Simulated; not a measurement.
# SiH3+ (triplet): one geometry, many settings at scale of all distances = 1.529

Aim: run SiH3+ (triplet) at one geometry under a spread of methods and options, and see what each costs and gives.

The runs use an electronic-structure code, Gaussian basis; the settings change from run to run.

13 further runs of the same task are left out: 10 that didn't finish, 3 set aside as unsound or not needed.

### Step 1. The system

The geometry derives from a PBE0/def2-TZVP stationary point (not a proven minimum). All distances are scaled together.

4 atoms, charge 1, spin multiplicity 3.

Atoms are counted from 1 here; the program's logs count them from 0.

No contacts short enough for the rule that draws bonds.

### Step 2. FCI/STO-3G

File in.yaml:

```yaml
crystal:
  periodic: [false, false, false]
  atoms:
    - {symbol: Si, position_ang: [0.000000, 0.103437, -0.120350]}
    - {symbol: H, position_ang: [0.000000, -1.873785, -1.259045]}
    - {symbol: H, position_ang: [0.671722, -0.504206, 2.306255]}
    - {symbol: H, position_ang: [-0.671722, -0.504206, 2.306255]}
basis:
  gaussian: {orbitals: STO-3G}
total_charge: 1
magnetization: {spin_polarized: false, initial_magnetization: 2}
correlation: {method: fci, electrons: all}
scf: {lower_state_search: light}
```

Started as:

```
$ dft run in.yaml --threads 1 --pin off --events-out ev --progress --plain --max-ram 2393MiB
```

What it wrote:

```text
Functional definition: HF
  name "HF"
  cite "Fock, Z. Phys. 61, 126 (1930) doi:10.1007/BF01340294"
  parent pbe
  exchange = exact_x
  correlation = 0
177 factors; integrals over basis functions are off by at most 3.6e-8 eV
mean field evaluation 1: about -7801.3659 eV, gradient 8.6e0 eV
mean field evaluation 2: about -7801.3727 eV, gradient 8.5e0 eV
mean field evaluation 4: about -7803.4837 eV, gradient 7.7e-1 eV
mean field evaluation 8: about -7803.4915 eV, gradient 1.7e-4 eV
mean field evaluation 16: about -7799.6816 eV, gradient 1.1e-1 eV
mean field evaluation 32: about -7801.1632 eV, gradient 6.3e0 eV
mean field evaluation 64: about -7802.8483 eV, gradient 2.7e-1 eV
mean field evaluation 96: about -7802.8433 eV, gradient 1.8e-2 eV
mean field -7803.49146830 eV, -286.7730220636 hartree, gradient 1.1e-6 eV, S^2 2.000000; 12 other end points of the search recorded, 0 dependent functions left out
mean field evaluation 128: about -7803.7512 eV, gradient 7.9e-1 eV
mean field evaluation 160: about -7802.9413 eV, gradient 3.7e-1 eV
reference -7803.49146830 eV, -286.7730220636 hartree; 9, 7 occupied and 3, 5 virtual orbitals, 177 factors
state -7805.98838145 eV, -286.8647819295 hartree
Total energy: -7805.98838145 eV, -286.8647819295 hartree
```

Wall time 1.1 s (1 thread of Arm Neoverse N1, shared host).

From the report: 122,148 determinants, symmetry A''.

### Step 3. NEVPT2(2,4)/cc-pVDZ

in.yaml: that of step 2 with these lines changed.

```diff
@@ -8,6 +8,5 @@
 basis:
-  gaussian: {orbitals: STO-3G}
+  gaussian: {orbitals: cc-pVDZ}
 total_charge: 1
 magnetization: {spin_polarized: false, initial_magnetization: 2}
-correlation: {method: fci, electrons: all}
-scf: {lower_state_search: light}
+correlation: {method: sc_nevpt2, electrons: outside_noble_gas, active_space: {window: {electrons: 2, orbitals: 4}, states: [{multiplicity: 3, weights: [1, 1, 1]}], root: 1}}
```

Same command.

What it wrote:

```text
Functional definition: HF
  name "HF"
  cite "Fock, Z. Phys. 61, 126 (1930) doi:10.1007/BF01340294"
  parent pbe
  exchange = exact_x
  correlation = 0
600 factors; integrals over basis functions are off by at most 1.6e-7 eV
mean field evaluation 1: about -7893.2781 eV, gradient 6.2e0 eV
mean field evaluation 2: about -7893.2796 eV, gradient 6.2e0 eV
mean field evaluation 4: about -7894.4142 eV, gradient 1.5e0 eV
mean field evaluation 8: about -7894.4823 eV, gradient 6.0e-4 eV
mean field evaluation 16: about -7891.8137 eV, gradient 7.1e-2 eV
mean field evaluation 32: about -7893.6599 eV, gradient 1.4e-6 eV
mean field evaluation 64: about -7894.4132 eV, gradient 1.1e0 eV
mean field evaluation 96: about -7893.6607 eV, gradient 5.6e-2 eV
mean field -7894.48226697 eV, -290.1168722390 hartree, gradient 1.1e-6 eV, S^2 2.000000; 13 other end points of the search recorded, 0 dependent functions left out
reference -7894.48226697 eV, -290.1168722390 hartree; 9, 7 occupied and 24, 26 virtual orbitals, 600 factors
state -7894.47214725 eV, -290.1165003461 hartree
state -7893.64094867 eV, -290.0859543618 hartree
state -7893.05969999 eV, -290.0645938666 hartree
state -7894.47214725 eV, -290.1165003461 hartree; corrected -7896.65064944 eV, -290.1965588248 hartree
state -7893.64094867 eV, -290.0859543618 hartree; corrected -7895.85701793 eV, -290.1673934049 hartree
state -7893.05969999 eV, -290.0645938666 hartree; corrected -7895.22093100 eV, -290.1440176412 hartree
Total energy: -7895.85701793 eV, -290.1673934049 hartree
```

Wall time 1.4 s (1 thread of Arm Neoverse N1, shared host).


### Step 4. MRCISD+Q(relaxed)(4,7)/cc-pVDZ

in.yaml: that of step 3 with these lines changed.

```diff
@@ -11,2 +11,2 @@
 magnetization: {spin_polarized: false, initial_magnetization: 2}
-correlation: {method: sc_nevpt2, electrons: outside_noble_gas, active_space: {window: {electrons: 2, orbitals: 4}, states: [{multiplicity: 3, weights: [1, 1, 1]}], root: 1}}
+correlation: {method: fic_mrcisd_q_relaxed, electrons: outside_noble_gas, active_space: {window: {electrons: 4, orbitals: 7}}}
```

Launched as before.

What it wrote:

```text
Functional definition: HF
  name "HF"
  cite "Fock, Z. Phys. 61, 126 (1930) doi:10.1007/BF01340294"
  parent pbe
  exchange = exact_x
  correlation = 0
316 factors; integrals over basis functions are off by at most 1.4e-3 eV
mean field evaluation 1: about -7893.2782 eV, gradient 6.2e0 eV
mean field evaluation 2: about -7893.2796 eV, gradient 6.2e0 eV
mean field evaluation 4: about -7894.4143 eV, gradient 1.5e0 eV
mean field evaluation 8: about -7894.4822 eV, gradient 6.0e-4 eV
mean field evaluation 16: about -7891.8136 eV, gradient 6.9e-2 eV
mean field evaluation 32: about -7893.6598 eV, gradient 1.4e-6 eV
mean field evaluation 64: about -7894.4132 eV, gradient 1.1e0 eV
mean field evaluation 96: about -7893.6606 eV, gradient 5.6e-2 eV
mean field -7894.48224018 eV, -290.1168712543 hartree, gradient 1.1e-6 eV, S^2 2.000000; 13 other end points of the search recorded, 0 dependent functions left out
reference -7894.48224018 eV, -290.1168712543 hartree; 9, 7 occupied and 24, 26 virtual orbitals, 316 factors
state -7895.74996195 eV, -290.1634591701 hartree
contracted CI cycle   1: correlation -0.00000000 eV, -0.0000000000 hartree, residual 7.49e0 eV
contracted CI cycle   2: correlation -1.63719134 eV, -0.0601656719 hartree, residual 2.10e0 eV
contracted CI cycle   3: correlation -1.76879185 eV, -0.0650019015 hartree, residual 1.09e0 eV
contracted CI cycle   4: correlation -1.80247308 eV, -0.0662396639 hartree, residual 5.60e-1 eV
contracted CI cycle   5: correlation -1.81121347 eV, -0.0665608673 hartree, residual 2.93e-1 eV
contracted CI cycle   6: correlation -1.81411273 eV, -0.0666674134 hartree, residual 1.44e-1 eV
contracted CI cycle   7: correlation -1.81478764 eV, -0.0666922157 hartree, residual 7.84e-2 eV
contracted CI cycle   8: correlation -1.81495699 eV, -0.0666984392 hartree, residual 4.39e-2 eV
contracted CI cycle   9: correlation -1.81501306 eV, -0.0667004997 hartree, residual 2.40e-2 eV
contracted CI cycle  10: correlation -1.81502792 eV, -0.0667010456 hartree, residual 1.25e-2 eV
contracted CI cycle  11: correlation -1.81503196 eV, -0.0667011943 hartree, residual 6.46e-3 eV
contracted CI cycle  12: correlation -1.81503303 eV, -0.0667012337 hartree, residual 3.12e-3 eV
contracted CI cycle  13: correlation -1.81503328 eV, -0.0667012428 hartree, residual 1.48e-3 eV
contracted CI cycle  14: correlation -1.81503334 eV, -0.0667012449 hartree, residual 6.66e-4 eV
state -7895.74996195 eV, -290.1634591701 hartree; corrected -7897.70933912 eV, -290.2354649530 hartree
state -7895.74016426 eV, -290.1630991118 hartree
contracted CI cycle   1: correlation 0.00000000 eV, 0.0000000000 hartree, residual 7.64e0 eV
contracted CI cycle   2: correlation -1.68408853 eV, -0.0618891118 hartree, residual 1.87e0 eV
contracted CI cycle   3: correlation -1.79570055 eV, -0.0659907781 hartree, residual 8.97e-1 eV
contracted CI cycle   4: correlation -1.81938244 eV, -0.0668610715 hartree, residual 4.34e-1 eV
contracted CI cycle   5: correlation -1.82520146 eV, -0.0670749165 hartree, residual 2.22e-1 eV
contracted CI cycle   6: correlation -1.82715864 eV, -0.0671468414 hartree, residual 1.26e-1 eV
contracted CI cycle   7: correlation -1.82771645 eV, -0.0671673405 hartree, residual 7.68e-2 eV
contracted CI cycle   8: correlation -1.82786797 eV, -0.0671729088 hartree, residual 4.16e-2 eV
contracted CI cycle   9: correlation -1.82791194 eV, -0.0671745247 hartree, residual 1.82e-2 eV
contracted CI cycle  10: correlation -1.82792041 eV, -0.0671748362 hartree, residual 8.53e-3 eV
contracted CI cycle  11: correlation -1.82792267 eV, -0.0671749190 hartree, residual 4.02e-3 eV
contracted CI cycle  12: correlation -1.82792317 eV, -0.0671749375 hartree, residual 2.16e-3 eV
contracted CI cycle  13: correlation -1.82792331 eV, -0.0671749425 hartree, residual 1.27e-3 eV
contracted CI cycle  14: correlation -1.82792335 eV, -0.0671749443 hartree, residual 6.98e-4 eV
state -7895.74016426 eV, -290.1630991118 hartree; corrected -7897.71110980 eV, -290.2355300244 hartree
state -7895.74016426 eV, -290.1630991118 hartree; corrected -7897.71110980 eV, -290.2355300244 hartree
WARN: the results are in doubt because another end's mean lies 0.010 eV lower, and its corrected mean 0.002 eV higher
Total energy: -7897.71110980 eV, -290.2355300244 hartree
In doubt: another end's mean lies 0.010 eV lower, and its corrected mean 0.002 eV higher
```

Run time: 7 s. Hardware: 1 thread of Arm Neoverse N1, shared host.

From the report: 220 determinants; active occupations 1.89, 1.00, 1.00, 0.10, 0.01, 0.00, 0.00. Mind the lines of doubt at the end of the log.

### Step 5. CCSD on UHF/def2-mTZVP

File in.yaml:

```yaml
crystal:
  periodic: [false, false, false]
  atoms:
    - {symbol: Si, position_ang: [0.000000, 0.103437, -0.120350]}
    - {symbol: H, position_ang: [0.000000, -1.873785, -1.259045]}
    - {symbol: H, position_ang: [0.671722, -0.504206, 2.306255]}
    - {symbol: H, position_ang: [-0.671722, -0.504206, 2.306255]}
basis:
  gaussian: {orbitals: def2-mTZVP}
total_charge: 1
magnetization: {spin_polarized: true, initial_magnetization: 2}
correlation: {method: ccsd, electrons: all, diis_vectors: 4}
accuracy: high
scf: {lower_state_search: full}
```

Launched as before.

What it wrote:

```text
Functional definition: HF
  name "HF"
  cite "Fock, Z. Phys. 61, 126 (1930) doi:10.1007/BF01340294"
  parent pbe
  exchange = exact_x
  correlation = 0
546 factors; integrals over basis functions are off by at most 3.2e-9 eV
mean field evaluation 1: about -7893.0212 eV, gradient 6.2e0 eV
mean field evaluation 2: about -7893.0231 eV, gradient 6.2e0 eV
mean field evaluation 4: about -7894.3059 eV, gradient 1.4e0 eV
mean field evaluation 8: about -7894.3696 eV, gradient 3.3e-3 eV
mean field evaluation 16: about -7894.3696 eV, gradient 5.4e-3 eV
mean field evaluation 32: about -7894.3696 eV, gradient 4.2e-8 eV
mean field evaluation 64: about -7894.3696 eV, gradient 4.9e-7 eV
mean field evaluation 96: about -7893.9483 eV, gradient 1.5e0 eV
mean field evaluation 128: about -7894.3711 eV, gradient 1.2e-2 eV
mean field evaluation 160: about -7885.2445 eV, gradient 1.6e1 eV
mean field evaluation 192: about -7891.3261 eV, gradient 1.2e0 eV
mean field evaluation 224: about -7892.1989 eV, gradient 1.3e-1 eV
mean field evaluation 256: about -7892.1966 eV, gradient 1.4e-1 eV
mean field evaluation 288: about -7893.2819 eV, gradient 5.0e0 eV
mean field evaluation 320: about -7891.6357 eV, gradient 4.4e-1 eV
mean field evaluation 352: about -7893.7681 eV, gradient 1.0e-2 eV
mean field evaluation 384: about -7892.0059 eV, gradient 3.9e-1 eV
mean field evaluation 416: about -7891.9183 eV, gradient 4.2e-1 eV
mean field evaluation 448: about -7891.5409 eV, gradient 8.6e-2 eV
mean field evaluation 480: about -7891.3880 eV, gradient 2.2e-2 eV
mean field evaluation 512: about -7892.3587 eV, gradient 1.6e0 eV
mean field evaluation 544: about -7892.2147 eV, gradient 4.2e-2 eV
mean field evaluation 576: about -7891.7789 eV, gradient 1.7e0 eV
mean field evaluation 608: about -7893.5750 eV, gradient 4.5e-4 eV
mean field evaluation 640: about -7894.3668 eV, gradient 3.1e-2 eV
mean field evaluation 672: about -7892.9920 eV, gradient 5.9e-4 eV
mean field evaluation 704: about -7893.5750 eV, gradient 5.9e-8 eV
mean field -7894.44591163 eV, -290.1155362049 hartree, gradient 1.2e-8 eV, S^2 2.283831; 28 other end points of the search recorded, 0 dependent functions left out
determinant -7894.44591163 eV, -290.1155362049 hartree, with singles and doubles -7897.99298525 eV, -290.2458887561 hartree
determinant -7893.76810090 eV, -290.0906271200 hartree, with singles and doubles -7897.30710073 eV, -290.2206829648 hartree
determinant -7893.57495212 eV, -290.0835290333 hartree, with singles and doubles -7897.33789156 eV, -290.2218145070 hartree
determinant -7893.11891396 eV, -290.0667699399 hartree, with singles and doubles -7896.67268234 eV, -290.1973685189 hartree
determinant -7892.99197310 eV, -290.0621049493 hartree, with singles and doubles -7896.68456156 eV, -290.1978050724 hartree
determinant -7892.07325898 eV, -290.0283428281 hartree, with singles and doubles -7895.25096614 eV, -290.1451214123 hartree
determinant -7891.85047542 eV, -290.0201556832 hartree, with singles and doubles -7894.44706698 eV, -290.1155786631 hartree
determinant -7891.69735051 eV, -290.0145284466 hartree, with singles and doubles -7895.21021940 eV, -290.1436239974 hartree
determinant -7891.53826509 eV, -290.0086821652 hartree, with singles and doubles -7893.97618843 eV, -290.0982741955 hartree
determinant -7891.38917027 eV, -290.0032030316 hartree, with singles and doubles -7893.76494846 eV, -290.0905112700 hartree
determinant -7894.36957100 eV, -290.1127307382 hartree, with singles and doubles -7898.00978249 eV, -290.2465060434 hartree
determinant -7894.44591163 eV, -290.1155362049 hartree, with singles and doubles -7898.00204493 eV, -290.2462216930 hartree
determinant -7894.36957100 eV, -290.1127307382 hartree, with singles and doubles -7898.01040697 eV, -290.2465289923 hartree
reference -7894.36957100 eV, -290.1127307382 hartree; 9, 7 occupied and 22, 24 virtual orbitals, 546 factors
second order -2.67954040 eV of doubles, -0.00000000 eV of singles
cycle   1  -3.64083948 eV  change   -3.5e-6 eV  update   2.3e-6
cycle   2  -3.64084236 eV  change   -2.9e-6 eV  update   1.7e-6
cycle   3  -3.64084235 eV  change    1.8e-9 eV  update   6.8e-7
cycle   4  -3.64084145 eV  change    9.1e-7 eV  update   3.2e-7
cycle   5  -3.64084133 eV  change    1.2e-7 eV  update   1.4e-7
cycle   6  -3.64084146 eV  change   -1.3e-7 eV  update   8.4e-8
cycle   7  -3.64084156 eV  change   -9.8e-8 eV  update   5.2e-8
cycle   8  -3.64084158 eV  change   -1.7e-8 eV  update   3.3e-8
cycle   9  -3.64084135 eV  change    2.3e-7 eV  update   9.0e-8
cycle  10  -3.64084125 eV  change    9.7e-8 eV  update   3.9e-8
cycle  11  -3.64084121 eV  change    3.8e-8 eV  update   1.8e-8
cycle  12  -3.64084119 eV  change    2.0e-8 eV  update   1.1e-8
cycle  13  -3.64084118 eV  change    7.1e-9 eV  update   5.8e-9
cycle  14  -3.64084118 eV  change   9.9e-10 eV  update   3.1e-9
cycle  15  -3.64084118 eV  change   3.6e-11 eV  update   1.5e-9
Total energy: -7898.01041218 eV, -290.2465291838 hartree
```

Wall time 12 s (1 thread of Arm Neoverse N1, shared host).

From the report: ⟨S²⟩ of the determinant 2.037 (pure triplet: 2.00); correlation -3.6408 eV; T1 0.013; largest double amplitude 0.14.

### Step 6. CCSDT/cc-pVDZ

in.yaml: that of step 5 with these lines changed.

```diff
@@ -8,7 +8,7 @@
 basis:
-  gaussian: {orbitals: def2-mTZVP}
+  gaussian: {orbitals: cc-pVDZ}
 total_charge: 1
 magnetization: {spin_polarized: true, initial_magnetization: 2}
-correlation: {method: ccsd, electrons: all, diis_vectors: 4}
-accuracy: high
-scf: {lower_state_search: full}
+hamiltonian: {xc: {name: PBE0}, pseudopotentials: {relativity: none}}
+correlation: {method: ccsdt, electrons: valence}
+output: {forces: true}
```

Launched as before.

What it wrote:

```text
Functional definition: PBE0
  name "PBE0"
  cite "Adamo & Barone, J. Chem. Phys. 110, 6158 (1999) doi:10.1063/1.478522"
  cite "Perdew, Burke & Ernzerhof, Phys. Rev. Lett. 77, 3865 (1996) doi:10.1103/PhysRevLett.77.3865"
  parent pbe
  parameter a = 0.25
  parameter kappa = 0.804
  parameter beta = 0.06672455060314922
  exchange = (1 - a)*pbe_x(kappa = kappa, mu = beta*pi^2/3) + a*exact_x
  correlation = pbe_c(beta = beta)
600 factors; integrals over basis functions are off by at most 1.6e-7 eV
mean field evaluation 1: about -7906.2929 eV, gradient 5.2e0 eV
mean field evaluation 2: about -7906.2917 eV, gradient 5.2e0 eV
mean field evaluation 4: about -7906.8476 eV, gradient 8.2e-1 eV
mean field evaluation 8: about -7906.8681 eV, gradient 3.7e-2 eV
mean field evaluation 16: about -7906.8682 eV, gradient 2.3e-5 eV
mean field evaluation 32: about -7906.8625 eV, gradient 4.1e-1 eV
mean field -7906.86815350 eV, -290.5720451733 hartree, gradient 1.7e-6 eV, S^2 2.015400; 4 other end points of the search recorded, 0 dependent functions left out
5 core orbitals not correlated: weight in the atoms' cores, before any rotation towards them, 1.000 or more for the frozen orbitals, at most 0.000 for the correlated occupied ones
reference -7894.36591432 eV, -290.1125963577 hartree; 4, 2 occupied and 24, 26 virtual orbitals, 600 factors
second order -2.15856732 eV of doubles, -0.15559605 eV of singles
cycle   1  -2.81344841 eV  change   -5.0e-1 eV  update   7.9e-2
cycle   2  -3.16960424 eV  change   -3.6e-1 eV  update   4.1e-2
cycle   3  -3.22280603 eV  change   -5.3e-2 eV  update   1.5e-2
cycle   4  -3.23498064 eV  change   -1.2e-2 eV  update   7.5e-3
cycle   5  -3.24000595 eV  change   -5.0e-3 eV  update   3.5e-3
cycle   6  -3.23916974 eV  change    8.4e-4 eV  update   2.3e-3
cycle   7  -3.24055964 eV  change   -1.4e-3 eV  update   1.5e-3
cycle   8  -3.24161266 eV  change   -1.1e-3 eV  update   6.6e-4
cycle   9  -3.24138792 eV  change    2.2e-4 eV  update   3.1e-4
cycle  10  -3.24127395 eV  change    1.1e-4 eV  update   2.0e-4
cycle  11  -3.24132871 eV  change   -5.5e-5 eV  update   1.3e-4
cycle  12  -3.24140410 eV  change   -7.5e-5 eV  update   7.7e-5
cycle  13  -3.24142571 eV  change   -2.2e-5 eV  update   4.3e-5
cycle  14  -3.24138780 eV  change    3.8e-5 eV  update   2.2e-5
cycle  15  -3.24137188 eV  change    1.6e-5 eV  update   1.1e-5
cycle  16  -3.24136966 eV  change    2.2e-6 eV  update   6.1e-6
cycle  17  -3.24137305 eV  change   -3.4e-6 eV  update   3.3e-6
cycle  18  -3.24137410 eV  change   -1.1e-6 eV  update   1.7e-6
cycle  19  -3.24137322 eV  change    8.8e-7 eV  update   1.1e-6
cycle  20  -3.24137239 eV  change    8.3e-7 eV  update   6.4e-7
cycle  21  -3.24137213 eV  change    2.6e-7 eV  update   3.3e-7
the calculation of the forces begins
Total energy: -7897.60728645 eV, -290.2317145864 hartree
Atom 0 at     0.000000     0.103437    -0.120350 Å, force     0.000000    -0.709679     0.285255 eV/Å
Atom 1 at     0.000000    -1.873785    -1.259045 Å, force    -0.000000     0.574197     0.363913 eV/Å
Atom 2 at     0.671722    -0.504206     2.306255 Å, force    -3.834344     0.067741    -0.324584 eV/Å
Atom 3 at    -0.671722    -0.504206     2.306255 Å, force     3.834344     0.067741    -0.324584 eV/Å
Dipole moment:    -0.000000    -0.104037    -0.004090 e Å
```

Wall time 20 s (1 thread of Arm Neoverse N1, shared host).

From the report: ⟨S²⟩ of the determinant 2.015 (pure triplet: 2.00); correlation -3.2414 eV; T1 0.031; largest double amplitude 0.12. The orbitals are Kohn-Sham ones, so correlation energy and T1 don't compare with those on Hartree-Fock orbitals.

[end of part 1 of 2]
